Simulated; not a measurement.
# BSiH (singlet): wB97M-V, B2PLYP over a scan of the distance Si1–B2, cc-pVDZ

Aim: run BSiH (singlet) with these functionals over a scan of the distance Si1–B2, and hold them against the top wave-function level at the same points.

The runs use an electronic-structure code, Gaussian basis; cc-pVDZ, all electrons in the functionals, frozen cores in the correlation of double hybrids and RPA.

To be run: wB97M-V, B2PLYP, at 1.613 Å; 1.821 Å; 2.039 Å; 2.260 Å; 2.468 Å; 2.857 Å; 3.283 Å; 3.682 Å; 4.531 Å; 5.519 Å; 6.788 Å.

18 further runs of the same task are left out: 2 for a mislabelled method, 13 that didn't finish, 3 set aside as unsound or not needed.

## (1) What is computed

The geometry derives from a PBE0/def2-TZVP stationary point (not a proven minimum). One bond is set to the value named and the two fragments are kept rigid.

3 atoms, charge 0, spin multiplicity 1.

Atoms are counted from 1 here; the program's logs count them from 0.

Bond lengths: Si1–H3 1.516 Å.

No dispersion term is added; wB97M-V holds VV10 nonlocal correlation.

The geometry shown and the zero of energy belong to the point 3.682 Å. The yardstick, UCCSDT(Q), and other wave-function levels (R restricted, U unrestricted, valence and pair active spaces) come from earlier runs.

## (2) wB97M-V, 1.613 Å

The input, in.yaml:

```yaml
crystal:
  periodic: [false, false, false]
  atoms:
    - {symbol: Si, position_ang: [0.000000, 0.000000, 0.032378]}
    - {symbol: B, position_ang: [0.000000, 0.000000, -1.580622]}
    - {symbol: H, position_ang: [0.000000, 0.000000, 1.548243]}
basis:
  gaussian: {orbitals: cc-pVDZ}
magnetization: {spin_polarized: true, initial_magnetization: 0}
hamiltonian: {xc: {name: wB97M-V}}
output: {forces: true, orbitals: {seedname: orbitals}}
```

Started as:

```bash
$ dft run in.yaml --threads 1 --pin off --events-out ev --progress --plain --max-ram 2393MiB
```

The log of the run (excerpt; [...] marks lines left out):

```text
Functional definition: wB97M-V
  name "wB97M-V"
  cite "Mardirossian & Head-Gordon, J. Chem. Phys. 144, 214110 (2016) doi:10.1063/1.4952647"
  cite "Becke, J. Chem. Phys. 107, 8554 (1997) doi:10.1063/1.475007"
  cite "Vydrov & Van Voorhis, J. Chem. Phys. 133, 244103 (2010) doi:10.1063/1.3521275"
  # Of w^i u^j: cxij and so on, Table III.
[...]
  gx(w, u) = 1 - cx + cx01*u + cx10*w
  gss(w, u) = css00 + css04*u^4 + css10*w + css20*w^2 + css43*w^4*u^3
  gos(w, u) = cos00 + cos10*w + (cos20 + cos21*u)*w^2 + (cos60 + cos61*u)*w^6
[...]
      + integral(e_c_pw_mod_opposite_spin*gos(b97_w_opposite, b97_u_opposite)) + vv10(b, c)
360 factors; integrals over basis functions are off by at most 1.2e-3 eV
129 factors; integrals over basis functions are off by at most 1.5e-5 eV
[...]
mean field -8561.69849947 eV, -314.6366165280 hartree, gradient 1.3e-5 eV, S^2 1.016416; 8 other end points of the search recorded, 0 dependent functions left out
[...]
reference -8561.69852920 eV, -314.6366176206 hartree; 10, 10 occupied and 27, 27 virtual orbitals, 360 factors
Total energy: -8561.69852920 eV, -314.6366176206 hartree
Atom 0 at     0.000000     0.000000     0.032378 Å, force     0.000000     0.000000     7.561629 eV/Å
Atom 1 at     0.000000     0.000000    -1.580622 Å, force    -0.000000     0.000000    -6.808744 eV/Å
Atom 2 at     0.000000     0.000000     1.548243 Å, force    -0.000000     0.000000    -0.752885 eV/Å
Dipole moment:     0.000000     0.000000     0.376319 e Å
```

Run time: 16 s. Hardware: 1 thread of Arm Neoverse V1, shared host.

From the report: ⟨S²⟩ of the determinant 1.016 (pure singlet: 0.00). The determinant is far from a pure spin state, so its energy mixes those of several spin states (harmless only where they are near-degenerate, as at dissociation).

## (3) wB97M-V, 1.821 Å

The input, in.yaml:

```yaml
crystal:
  periodic: [false, false, false]
  atoms:
    - {symbol: Si, position_ang: [0.000000, 0.000000, 0.101712]}
    - {symbol: B, position_ang: [0.000000, 0.000000, -1.719288]}
    - {symbol: H, position_ang: [0.000000, 0.000000, 1.617577]}
basis:
  gaussian: {orbitals: cc-pVDZ}
magnetization: {spin_polarized: true, initial_magnetization: 0}
hamiltonian: {xc: {name: wB97M-V}}
output: {forces: true, orbitals: {seedname: orbitals}}
```

Same command.

The log of the run:

```text
Functional definition: wB97M-V
  name "wB97M-V"
  cite "Mardirossian & Head-Gordon, J. Chem. Phys. 144, 214110 (2016) doi:10.1063/1.4952647"
  cite "Becke, J. Chem. Phys. 107, 8554 (1997) doi:10.1063/1.475007"
  cite "Vydrov & Van Voorhis, J. Chem. Phys. 133, 244103 (2010) doi:10.1063/1.3521275"
  # Of w^i u^j: cxij and so on, Table III.
  parameter omega = 0.3/bohr
  parameter cx = 0.15
  parameter cx01 = 1.007
  parameter cx10 = 0.259
  parameter css00 = 0.443
  parameter css04 = -1.437
  parameter css10 = -4.535
  parameter css20 = -3.390
  parameter css43 = 4.278
  parameter cos00 = 1.000
  parameter cos10 = 1.358
  parameter cos20 = 2.924
  parameter cos21 = -8.812
  parameter cos60 = -1.390
  parameter cos61 = 9.142
  parameter b = 6.0
  parameter c = 0.01
  gx(w, u) = 1 - cx + cx01*u + cx10*w
  gss(w, u) = css00 + css04*u^4 + css10*w + css20*w^2 + css43*w^4*u^3
  gos(w, u) = cos00 + cos10*w + (cos20 + cos21*u)*w^2 + (cos60 + cos61*u)*w^6
  exchange = spin_sum(e_x_unif_sr(omega)*gx(b97_w, b97_u_x)) + cx*exact_x_sr(omega) + exact_x_lr(omega)
  correlation = spin_sum(e_c_pw_mod_same_spin*gss(b97_w, b97_u_same))
      + integral(e_c_pw_mod_opposite_spin*gos(b97_w_opposite, b97_u_opposite)) + vv10(b, c)
360 factors; integrals over basis functions are off by at most 1.2e-3 eV
129 factors; integrals over basis functions are off by at most 1.8e-5 eV
mean field evaluation 1: about -8561.1923 eV, gradient 6.9e0 eV
mean field evaluation 2: about -8561.4152 eV, gradient 5.0e0 eV
mean field evaluation 4: about -8561.6539 eV, gradient 2.8e-1 eV
mean field evaluation 8: about -8561.6806 eV, gradient 4.2e-2 eV
mean field evaluation 16: about -8561.7590 eV, gradient 7.2e-1 eV
mean field evaluation 32: about -8562.1554 eV, gradient 2.0e-1 eV
mean field evaluation 64: about -8562.1662 eV, gradient 3.1e-3 eV
mean field evaluation 96: about -8562.0503 eV, gradient 4.3e-1 eV
mean field -8562.16621701 eV, -314.6538048304 hartree, gradient 1.5e-6 eV, S^2 1.037541; 6 other end points of the search recorded, 0 dependent functions left out
the calculation of the forces begins
reference -8562.16624713 eV, -314.6538059374 hartree; 10, 10 occupied and 27, 27 virtual orbitals, 360 factors
Total energy: -8562.16624713 eV, -314.6538059374 hartree
Atom 0 at     0.000000     0.000000     0.101712 Å, force     0.000000     0.000000    -0.460969 eV/Å
Atom 1 at     0.000000     0.000000    -1.719288 Å, force     0.000000     0.000000     1.190680 eV/Å
Atom 2 at     0.000000     0.000000     1.617577 Å, force    -0.000000    -0.000000    -0.729711 eV/Å
Dipole moment:     0.000000    -0.000000     0.296640 e Å
```

Wall time 24 s (1 thread of Arm Neoverse V1, shared host).

From the report: ⟨S²⟩ of the determinant 1.038 (pure singlet: 0.00). The determinant is far from a pure spin state, so its energy mixes those of several spin states (harmless only where they are near-degenerate, as at dissociation).

## (4) wB97M-V, 2.039 Å

The input, in.yaml:

```yaml
crystal:
  periodic: [false, false, false]
  atoms:
    - {symbol: Si, position_ang: [0.000000, 0.000000, 0.174230]}
    - {symbol: B, position_ang: [0.000000, 0.000000, -1.864326]}
    - {symbol: H, position_ang: [0.000000, 0.000000, 1.690095]}
basis:
  gaussian: {orbitals: cc-pVDZ}
magnetization: {spin_polarized: true, initial_magnetization: 0}
hamiltonian: {xc: {name: wB97M-V}}
output: {orbitals: {seedname: orbitals}}
```

The command is unchanged.

The log of the run (excerpt; [...] marks lines left out):

```text
Functional definition: wB97M-V
  name "wB97M-V"
  cite "Mardirossian & Head-Gordon, J. Chem. Phys. 144, 214110 (2016) doi:10.1063/1.4952647"
  cite "Becke, J. Chem. Phys. 107, 8554 (1997) doi:10.1063/1.475007"
  cite "Vydrov & Van Voorhis, J. Chem. Phys. 133, 244103 (2010) doi:10.1063/1.3521275"
  # Of w^i u^j: cxij and so on, Table III.
[...]
  gx(w, u) = 1 - cx + cx01*u + cx10*w
[...]
360 factors; integrals over basis functions are off by at most 1.3e-3 eV
129 factors; integrals over basis functions are off by at most 1.3e-5 eV
[...]
mean field -8562.50690330 eV, -314.6663248207 hartree, gradient 2.4e-5 eV, S^2 1.001402; 6 other end points of the search recorded, 0 dependent functions left out
reference -8562.50693420 eV, -314.6663259562 hartree; 10, 10 occupied and 27, 27 virtual orbitals, 360 factors
Total energy: -8562.50693420 eV, -314.6663259562 hartree
```

Run time: 14 s. Hardware: 1 thread of Arm Neoverse V1, shared host.

From the report: ⟨S²⟩ of the determinant 1.001 (pure singlet: 0.00). The determinant is far from a pure spin state, so its energy mixes those of several spin states (harmless only where they are near-degenerate, as at dissociation).

## (5) wB97M-V, 2.260 Å

The input, in.yaml:

```yaml
crystal:
  periodic: [false, false, false]
  atoms:
    - {symbol: Si, position_ang: [0.000000, 0.000000, 0.248045]}
    - {symbol: B, position_ang: [0.000000, 0.000000, -2.011955]}
    - {symbol: H, position_ang: [0.000000, 0.000000, 1.763910]}
basis:
  gaussian: {orbitals: cc-pVDZ}
magnetization: {spin_polarized: true, initial_magnetization: 0}
hamiltonian: {xc: {name: wB97M-V}}
output: {orbitals: {seedname: orbitals}}
```

Same command.

The log of the run (excerpt; [...] marks lines left out):

```text
Functional definition: wB97M-V
  name "wB97M-V"
  cite "Mardirossian & Head-Gordon, J. Chem. Phys. 144, 214110 (2016) doi:10.1063/1.4952647"
  cite "Becke, J. Chem. Phys. 107, 8554 (1997) doi:10.1063/1.475007"
  cite "Vydrov & Van Voorhis, J. Chem. Phys. 133, 244103 (2010) doi:10.1063/1.3521275"
  # Of w^i u^j: cxij and so on, Table III.
[...]
  gx(w, u) = 1 - cx + cx01*u + cx10*w
[...]
360 factors; integrals over basis functions are off by at most 1.3e-3 eV
129 factors; integrals over basis functions are off by at most 1.3e-5 eV
[...]
mean field -8562.28327531 eV, -314.6581066435 hartree, gradient 1.7e-5 eV, S^2 1.001335; 6 other end points of the search recorded, 0 dependent functions left out
reference -8562.28330680 eV, -314.6581078006 hartree; 10, 10 occupied and 27, 27 virtual orbitals, 360 factors
Total energy: -8562.28330680 eV, -314.6581078006 hartree
```

It took 14 s on 1 thread of Arm Neoverse V1, shared host.

From the report: ⟨S²⟩ of the determinant 1.001 (pure singlet: 0.00). The determinant is far from a pure spin state, so its energy mixes those of several spin states (harmless only where they are near-degenerate, as at dissociation).

## (6) wB97M-V, 2.468 Å

The input, in.yaml:

```yaml
crystal:
  periodic: [false, false, false]
  atoms:
    - {symbol: Si, position_ang: [0.000000, 0.000000, 0.317378]}
    - {symbol: B, position_ang: [0.000000, 0.000000, -2.150622]}
    - {symbol: H, position_ang: [0.000000, 0.000000, 1.833243]}
basis:
  gaussian: {orbitals: cc-pVDZ}
magnetization: {spin_polarized: true, initial_magnetization: 0}
hamiltonian: {xc: {name: wB97M-V}}
output: {orbitals: {seedname: orbitals}}
```

Same command.

The log of the run (excerpt; [...] marks lines left out):

```text
Functional definition: wB97M-V
  name "wB97M-V"
  cite "Mardirossian & Head-Gordon, J. Chem. Phys. 144, 214110 (2016) doi:10.1063/1.4952647"
  cite "Becke, J. Chem. Phys. 107, 8554 (1997) doi:10.1063/1.475007"
  cite "Vydrov & Van Voorhis, J. Chem. Phys. 133, 244103 (2010) doi:10.1063/1.3521275"
  # Of w^i u^j: cxij and so on, Table III.
[...]
  gx(w, u) = 1 - cx + cx01*u + cx10*w
[...]
360 factors; integrals over basis functions are off by at most 1.4e-3 eV
129 factors; integrals over basis functions are off by at most 1.4e-5 eV
[...]
mean field -8561.86910291 eV, -314.6428860887 hartree, gradient 3.5e-6 eV, S^2 1.001291; 8 other end points of the search recorded, 0 dependent functions left out
reference -8561.86913498 eV, -314.6428872673 hartree; 10, 10 occupied and 27, 27 virtual orbitals, 360 factors
Total energy: -8561.86913498 eV, -314.6428872673 hartree
```

It took 21 s on 1 thread of Arm Neoverse V1, shared host.

From the report: ⟨S²⟩ of the determinant 1.001 (pure singlet: 0.00). The determinant is far from a pure spin state, so its energy mixes those of several spin states (harmless only where they are near-degenerate, as at dissociation).

## (7) wB97M-V, 2.857 Å

The input, in.yaml:

```yaml
crystal:
  periodic: [false, false, false]
  atoms:
    - {symbol: Si, position_ang: [0.000000, 0.000000, -0.447045]}
    - {symbol: B, position_ang: [0.000000, 0.000000, 2.409955]}
    - {symbol: H, position_ang: [0.000000, 0.000000, -1.962910]}
basis:
  gaussian: {orbitals: cc-pVDZ}
magnetization: {spin_polarized: true, initial_magnetization: 0}
hamiltonian: {xc: {name: wB97M-V}}
output: {forces: true, orbitals: {seedname: orbitals}}
```

Launched as before.

The log of the run:

```text
Functional definition: wB97M-V
  name "wB97M-V"
  cite "Mardirossian & Head-Gordon, J. Chem. Phys. 144, 214110 (2016) doi:10.1063/1.4952647"
  cite "Becke, J. Chem. Phys. 107, 8554 (1997) doi:10.1063/1.475007"
  cite "Vydrov & Van Voorhis, J. Chem. Phys. 133, 244103 (2010) doi:10.1063/1.3521275"
  # Of w^i u^j: cxij and so on, Table III.
  parameter omega = 0.3/bohr
  parameter cx = 0.15
  parameter cx01 = 1.007
  parameter cx10 = 0.259
  parameter css00 = 0.443
  parameter css04 = -1.437
  parameter css10 = -4.535
  parameter css20 = -3.390
  parameter css43 = 4.278
  parameter cos00 = 1.000
  parameter cos10 = 1.358
  parameter cos20 = 2.924
  parameter cos21 = -8.812
  parameter cos60 = -1.390
  parameter cos61 = 9.142
  parameter b = 6.0
  parameter c = 0.01
  gx(w, u) = 1 - cx + cx01*u + cx10*w
  gss(w, u) = css00 + css04*u^4 + css10*w + css20*w^2 + css43*w^4*u^3
  gos(w, u) = cos00 + cos10*w + (cos20 + cos21*u)*w^2 + (cos60 + cos61*u)*w^6
  exchange = spin_sum(e_x_unif_sr(omega)*gx(b97_w, b97_u_x)) + cx*exact_x_sr(omega) + exact_x_lr(omega)
  correlation = spin_sum(e_c_pw_mod_same_spin*gss(b97_w, b97_u_same))
      + integral(e_c_pw_mod_opposite_spin*gos(b97_w_opposite, b97_u_opposite)) + vv10(b, c)
362 factors; integrals over basis functions are off by at most 1.4e-3 eV
129 factors; integrals over basis functions are off by at most 1.3e-5 eV
mean field evaluation 1: about -8559.0028 eV, gradient 9.5e0 eV
mean field evaluation 2: about -8555.7754 eV, gradient 2.2e1 eV
mean field evaluation 4: about -8560.6721 eV, gradient 6.7e-1 eV
mean field evaluation 8: about -8560.6956 eV, gradient 1.8e-1 eV
mean field evaluation 16: about -8560.6971 eV, gradient 7.5e-5 eV
mean field evaluation 32: about -8561.2280 eV, gradient 1.8e-1 eV
mean field evaluation 64: about -8561.1084 eV, gradient 1.4e-3 eV
mean field evaluation 96: about -8560.8068 eV, gradient 2.0e0 eV
mean field -8561.23283315 eV, -314.6195036062 hartree, gradient 5.8e-6 eV, S^2 1.005238; 10 other end points of the search recorded, 0 dependent functions left out
the calculation of the forces begins
reference -8561.23286619 eV, -314.6195048204 hartree; 10, 10 occupied and 27, 27 virtual orbitals, 362 factors
Total energy: -8561.23286619 eV, -314.6195048204 hartree
Atom 0 at     0.000000     0.000000    -0.447045 Å, force    -0.000000     0.000000     1.141514 eV/Å
Atom 1 at     0.000000     0.000000     2.409955 Å, force    -0.000000    -0.000000    -0.904316 eV/Å
Atom 2 at     0.000000     0.000000    -1.962910 Å, force     0.000000    -0.000000    -0.237198 eV/Å
Dipole moment:     0.000000    -0.000000    -0.110454 e Å
```

Wall time 22 s (1 thread of Arm Neoverse V1, shared host).

From the report: ⟨S²⟩ of the determinant 1.005 (pure singlet: 0.00). The determinant is far from a pure spin state, so its energy mixes those of several spin states (harmless only where they are near-degenerate, as at dissociation).

## (8) wB97M-V, 3.283 Å

The input, in.yaml:

```yaml
crystal:
  periodic: [false, false, false]
  atoms:
    - {symbol: Si, position_ang: [0.000000, 0.000000, 0.589045]}
    - {symbol: B, position_ang: [0.000000, 0.000000, -2.693955]}
    - {symbol: H, position_ang: [0.000000, 0.000000, 2.104910]}
basis:
  gaussian: {orbitals: cc-pVDZ}
magnetization: {spin_polarized: true, initial_magnetization: 0}
hamiltonian: {xc: {name: wB97M-V}}
output: {orbitals: {seedname: orbitals}}
```

Launched as before.

The log of the run (excerpt; [...] marks lines left out):

```text
Functional definition: wB97M-V
  name "wB97M-V"
  cite "Mardirossian & Head-Gordon, J. Chem. Phys. 144, 214110 (2016) doi:10.1063/1.4952647"
  cite "Becke, J. Chem. Phys. 107, 8554 (1997) doi:10.1063/1.475007"
  cite "Vydrov & Van Voorhis, J. Chem. Phys. 133, 244103 (2010) doi:10.1063/1.3521275"
  # Of w^i u^j: cxij and so on, Table III.
[...]
  gx(w, u) = 1 - cx + cx01*u + cx10*w
[...]
362 factors; integrals over basis functions are off by at most 1.4e-3 eV
129 factors; integrals over basis functions are off by at most 1.1e-5 eV
[...]
mean field -8561.01331344 eV, -314.6114364056 hartree, gradient 3.5e-6 eV, S^2 1.003068; 8 other end points of the search recorded, 0 dependent functions left out
reference -8561.01334767 eV, -314.6114376636 hartree; 10, 10 occupied and 27, 27 virtual orbitals, 362 factors
Total energy: -8561.01334767 eV, -314.6114376636 hartree
```

Wall time 21 s (1 thread of Arm Neoverse V1, shared host).

From the report: ⟨S²⟩ of the determinant 1.003 (pure singlet: 0.00). The determinant is far from a pure spin state, so its energy mixes those of several spin states (harmless only where they are near-degenerate, as at dissociation).

## (9) wB97M-V, 3.682 Å

The input, in.yaml:

```yaml
crystal:
  periodic: [false, false, false]
  atoms:
    - {symbol: Si, position_ang: [0.000000, 0.000000, 0.722045]}
    - {symbol: B, position_ang: [0.000000, 0.000000, -2.959955]}
    - {symbol: H, position_ang: [0.000000, 0.000000, 2.237910]}
basis:
  gaussian: {orbitals: cc-pVDZ}
magnetization: {spin_polarized: true, initial_magnetization: 0}
hamiltonian: {xc: {name: wB97M-V}}
output: {forces: true, orbitals: {seedname: orbitals}}
```

Same command.

The log of the run:

```text
Functional definition: wB97M-V
  name "wB97M-V"
  cite "Mardirossian & Head-Gordon, J. Chem. Phys. 144, 214110 (2016) doi:10.1063/1.4952647"
  cite "Becke, J. Chem. Phys. 107, 8554 (1997) doi:10.1063/1.475007"
  cite "Vydrov & Van Voorhis, J. Chem. Phys. 133, 244103 (2010) doi:10.1063/1.3521275"
  # Of w^i u^j: cxij and so on, Table III.
  parameter omega = 0.3/bohr
  parameter cx = 0.15
  parameter cx01 = 1.007
  parameter cx10 = 0.259
  parameter css00 = 0.443
  parameter css04 = -1.437
  parameter css10 = -4.535
  parameter css20 = -3.390
  parameter css43 = 4.278
  parameter cos00 = 1.000
  parameter cos10 = 1.358
  parameter cos20 = 2.924
  parameter cos21 = -8.812
  parameter cos60 = -1.390
  parameter cos61 = 9.142
  parameter b = 6.0
  parameter c = 0.01
  gx(w, u) = 1 - cx + cx01*u + cx10*w
  gss(w, u) = css00 + css04*u^4 + css10*w + css20*w^2 + css43*w^4*u^3
  gos(w, u) = cos00 + cos10*w + (cos20 + cos21*u)*w^2 + (cos60 + cos61*u)*w^6
  exchange = spin_sum(e_x_unif_sr(omega)*gx(b97_w, b97_u_x)) + cx*exact_x_sr(omega) + exact_x_lr(omega)
  correlation = spin_sum(e_c_pw_mod_same_spin*gss(b97_w, b97_u_same))
      + integral(e_c_pw_mod_opposite_spin*gos(b97_w_opposite, b97_u_opposite)) + vv10(b, c)
362 factors; integrals over basis functions are off by at most 1.4e-3 eV
129 factors; integrals over basis functions are off by at most 1.2e-5 eV
mean field evaluation 1: about -8555.8506 eV, gradient 1.0e1 eV
mean field evaluation 2: about -8517.8878 eV, gradient 6.0e1 eV
mean field evaluation 4: about -8556.3321 eV, gradient 1.6e1 eV
mean field evaluation 8: about -8559.5196 eV, gradient 4.5e-1 eV
mean field evaluation 16: about -8559.5220 eV, gradient 8.2e-5 eV
mean field evaluation 32: about -8560.9209 eV, gradient 3.0e-5 eV
mean field evaluation 64: about -8560.9094 eV, gradient 1.8e-1 eV
mean field evaluation 96: about -8559.4122 eV, gradient 2.1e0 eV
mean field -8560.94009051 eV, -314.6087455126 hartree, gradient 4.2e-8 eV, S^2 1.002370; 9 other end points of the search recorded, 0 dependent functions left out
the calculation of the forces begins
reference -8560.94012620 eV, -314.6087468244 hartree; 10, 10 occupied and 27, 27 virtual orbitals, 362 factors
Total energy: -8560.94012620 eV, -314.6087468244 hartree
Atom 0 at     0.000000     0.000000     0.722045 Å, force     0.000000     0.000000    -0.449999 eV/Å
Atom 1 at     0.000000     0.000000    -2.959955 Å, force    -0.000000    -0.000000     0.124545 eV/Å
Atom 2 at     0.000000     0.000000     2.237910 Å, force    -0.000000    -0.000000     0.325454 eV/Å
Dipole moment:    -0.000000    -0.000000     0.102745 e Å
```

It took 28 s on 1 thread of Arm Neoverse V1, shared host.

From the report: ⟨S²⟩ of the determinant 1.002 (pure singlet: 0.00). The determinant is far from a pure spin state, so its energy mixes those of several spin states (harmless only where they are near-degenerate, as at dissociation).

[end of part 1 of 3]
